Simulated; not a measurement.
Task: Sr (fcc (Cu type), space group No. 225) is relaxed with the unnamed program at the r²SCAN level (PAW). What lattice parameters of the conventional cell result?

Result: a = 6.099 Å.

Measured, for comparison: a (Å) 6.045 [static lattice; 0 K; as given in Gábor I. Csonka, John P. Perdew, Adrienn Ruzsinszky et al., Physical Review B (2009), arXiv:0903.4037] against 6.099. The calculation is for a static lattice.

Space group Fm-3m (fcc (Cu type)). Symmetry was held in the r²SCAN relaxation.

Potentials: the later of the program's two PAW sets.
